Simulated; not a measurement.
# Computed properties of Eu

Eu:
```
Eu
1.0
   -2.05239     2.05239     2.05239
    2.05239    -2.05239     2.05239
    2.05239     2.05239    -2.05239
Eu
1
Direct
  0.00000   0.00000   0.00000
```
The run is spin-polarised; directions of the spins, atom by atom: ↑.

Space group Im-3m (No. 229), bcc (W type); conventional cell a = b = c = 4.1048 Å, α = β = γ = 90.00°.

Method: the unnamed program at the LDA level (PAW). The cell and atoms are relaxed at this level. Other levels are named where they apply.

### Cell and energy

* **Volume per atom**: 34.58 Å³
* **Density**: 7.30 g/cm³

### Electronic structure

* **Electronic character**: metallic (no gap)
* **Density of states at the Fermi level**: 0.96 states/eV per atom (mean over ±0.08 eV)

### Magnetism

- Magnetic order: ferromagnetic
- Net moment: 7.16 μB per atom

### Mechanics

- Bulk modulus (Birch–Murnaghan fit): 19.5 GPa
- Pressure derivative B′: 3.6
- Elastic constants (relaxed ions, GPa): C11 = 20.3, C12 = 18.5, C44 = 20.0
- Mechanical stability: stable (all eigenvalues of C positive)

Measured values beside these (the calculation is for a static lattice, so differences also hold thermal and zero-point effects unless the basis says static lattice):

| quantity | measured | LDA | basis and source |
|---|---|---|---|
| B₀ (GPa) | 10.9 | 19.5 | room temperature; as given in arXiv:1012.3782 |

Symmetry was held in the LDA relaxation. Magnetic state: ferromagnetic, chosen from 3 collinear starts compared on coarse meshes (ties went to the first, and starts can fall back to one state), not a proven ground state. Textbook magnetic order: helical. The volume lies over 15 % below that of the usual cell of this phase: another minimum, or an error of the functional. Caveat: open 4f shells can settle in a state that is not the lowest. No Hubbard U is applied. As this level gives no gap, shear constants depend on the k-mesh and smearing (Fermi–Dirac, 0.1 eV here). Scalar-relativistic: spin–orbit coupling is off unless named, which matters more the heavier the elements.

Potentials: the later of the program's two PAW sets.
